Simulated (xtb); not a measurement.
xtb input (GFN2-xTB):

```bash
xtb mol.xyz --gfn 2 --ohess tight --chrg 1 --uhf 0
```
mol.xyz:
```
4

O     -0.17077056     0.09527194    -0.78928870
C     -0.15037683     0.11822094     0.33080694
S     -0.19907690     0.09872512     1.91012994
H      0.45483179    -0.31738483    -1.50608459
```

Output:

```
           -------------------------------------------------
          |                Calculation Setup                |
           -------------------------------------------------

           -------------------------------------------------
          |                 G F N 2 - x T B                 |
           -------------------------------------------------

        Reference                      10.1021/acs.jctc.8b01176
      * Hamiltonian:
        H0-scaling (s, p, d)           1.850000    2.230000    2.230000
        zeta-weighting                 0.500000
      * Dispersion:
        s8                             2.700000
        a1                             0.520000
        a2                             5.000000
        s9                             5.000000
      * Repulsion:
        kExp                           1.500000    1.000000
        rExp                           1.000000
      * Coulomb:
        alpha                          2.000000
        third order                    shell-resolved
        anisotropic                    true
        a3                             3.000000
        a5                             4.000000
        cn-shift                       1.200000
        cn-exp                         4.000000
        max-rad                        5.000000

          ...................................................
          :                      SETUP                      :
          :.................................................:
          :  # basis functions                  19          :
          :  # atomic orbitals                  18          :
          :  # shells                            8          :
          :  # electrons                        16          :
          :  max. iterations                   250          :
          :  Hamiltonian                  GFN2-xTB          :
          :  restarted?                      false          :
          :  GBSA solvation                  false          :
          :  PC potential                    false          :
          :  electronic temp.          300.0000000     K    :
          :  accuracy                    1.0000000          :
          :  -> integral cutoff          0.2500000E+02      :
          :  -> integral neglect         0.1000000E-07      :
          :  -> SCF convergence          0.1000000E-05 Eh   :
          :  -> wf. convergence          0.1000000E-03 e    :
          :  Broyden damping             0.4000000          :
          :  net charge                          1          :
          :  unpaired electrons                  0          :
          ...................................................

 iter      E             dE          RMSdq      gap      omega  full diag
   1     -9.5205244 -0.952052E+01  0.606E+00    3.75       0.0  T
   2     -9.5335795 -0.130551E-01  0.410E+00    3.59       1.0  T
   3     -9.5328174  0.762072E-03  0.220E+00    3.63       1.0  T
   4     -9.5332468 -0.429373E-03  0.937E-01    3.42       1.0  T
   5     -9.5356325 -0.238566E-02  0.235E-01    3.50       1.0  T
   6     -9.5356559 -0.234671E-04  0.599E-02    3.50       1.0  T
[...]
molecular quadrupole (traceless):
                xx          xy          yy          xz          yz          zz
 q only:       -4.264      -0.374      -4.576      -2.617       1.678       8.839
  q+dip:       -4.685      -0.476      -5.078      -3.451       2.240       9.763
   full:       -4.096      -0.551      -4.548      -3.341       2.174       8.644

           -------------------------------------------------
          |                Geometry Summary                 |
           -------------------------------------------------

      molecular mass/u    :       61.0828690
   center of mass at/Å    :       -0.1710891       0.0994123       0.8167813
  moments of inertia/u·Å² :        0.5392465E+00   0.8814474E+02   0.8868399E+02
rotational constants/cm⁻¹ :        0.3126146E+02   0.1912494E+00   0.1900865E+00

 * 3 selected distances

     #   Z          #   Z                                           value/Å
     1   8 O        2   6 C                                       1.2229072
     2   6 C        3  16 S                                       1.5068815 (max)
     1   8 O        4   1 H                                       0.9798891 (min)

 * 3 distinct bonds (by element types)

   Z      Z             #   av. dist./Å        max./Å        min./Å
   1 H    8 O           1     0.9798891     0.9798891     0.9798891
   6 C    8 O           1     1.2229072     1.2229072     1.2229072
   6 C   16 S           1     1.5068815     1.5068815     1.5068815

           -------------------------------------------------
          |               Frequency Printout                |
           -------------------------------------------------
 projected vibrational frequencies (cm⁻¹)
eigval :       -0.00    -0.00     0.00     0.00     0.00     0.00
eigval :      376.70   398.09   850.11   942.27  1942.99  3207.92
 reduced masses (amu)
   1:  5.37   2: 19.17   3: 26.86   4: 17.52   5: 17.21   6: 30.64   7: 12.25   8: 12.61
   9:  4.56  10: 21.51  11: 13.69  12:  1.85
 IR intensities (km·mol⁻¹)
   1:211.23   2: 29.25   3:  4.42   4: 47.40   5: 12.79   6:  3.01   7: 27.30   8:  4.24
   9:446.37  10:154.89  11:730.00  12:428.35
 Raman intensities (Ä⁴*amu⁻¹)
   1:  0.00   2:  0.00   3:  0.00   4:  0.00   5:  0.00   6:  0.00   7:  0.00   8:  0.00
   9:  0.00  10:  0.00  11:  0.00  12:  0.00
 output can be read by thermo (or use thermo option).
 writing <g98.out> molden fake output.
 recommended (thermochemical) frequency scaling factor: 1.0
           -------------------------------------------------
          |             Thermodynamic Functions             |
           -------------------------------------------------

cs  symmetry found (for desy threshold:  0.10E+00) used in thermo

          ...................................................
          :                      SETUP                      :
          :.................................................:
          :  # frequencies                           6      :
          :  # imaginary freq.                       0      :
          :  linear?                             false      :
          :  only rotor calc.                    false      :
          :  symmetry                               cs      :
Note: The following floating-point exceptions are signalling: IEEE_DENORMAL
normal termination of xtb
          :  rotational number                       1      :
          :  scaling factor                  1.0000000      :
          :  rotor cutoff                   50.0000000 cm⁻¹ :
          :  imag. cutoff                  -20.0000000 cm⁻¹ :
          :.................................................:

    mode    ω/cm⁻¹     T·S(HO)/kcal·mol⁻¹    T·S(FR)/kcal·mol⁻¹   T·S(vib)
   ------------------------------------------------------------------------
   ------------------------------------------------------------------------

   temp. (K)  partition function   enthalpy   heat capacity  entropy
                                   cal/mol     cal/K/mol   cal/K/mol   J/K/mol
 298.15  VIB   1.44                  474.290      4.025      2.312
         ROT  0.496E+04              888.752      2.981     19.891
         INT  0.713E+04             1363.043      7.006     22.203
         TR   0.462E+27             1481.254      4.968     38.231
         TOT                        2844.2966    11.9743    60.4343   252.8573

       T/K    H(0)-H(T)+PV         H(T)/Eh          T*S/Eh         G(T)/Eh
   ------------------------------------------------------------------------
    298.15    0.453268E-02    0.221157E-01    0.287143E-01   -0.659856E-02
   ------------------------------------------------------------------------

         :::::::::::::::::::::::::::::::::::::::::::::::::::::
         ::                  THERMODYNAMIC                  ::
         :::::::::::::::::::::::::::::::::::::::::::::::::::::
         :: total free energy          -9.446551456328 Eh   ::
         ::.................................................::
         :: total energy               -9.439952896213 Eh   ::
         :: zero point energy           0.017583074455 Eh   ::
         :: G(RRHO) w/o ZPVE           -0.024181634569 Eh   ::
         :: G(RRHO) contrib.           -0.006598560115 Eh   ::
         :::::::::::::::::::::::::::::::::::::::::::::::::::::

optimized geometry written to: xtbopt.xyz

           -------------------------------------------------
          | TOTAL ENERGY               -9.439952896213 Eh   |
          | TOTAL ENTHALPY             -9.417837146660 Eh   |
          | TOTAL FREE ENERGY          -9.446551456328 Eh   |
          | GRADIENT NORM               0.000173421501 Eh/α |
          | HOMO-LUMO GAP               3.944572139289 eV   |
           -------------------------------------------------

------------------------------------------------------------------------
------------------------------------------------------------------------
 total:
 SCF:
 ANC optimizer:
 analytical hessian:
```

It need not be the lowest isomer of its formula.
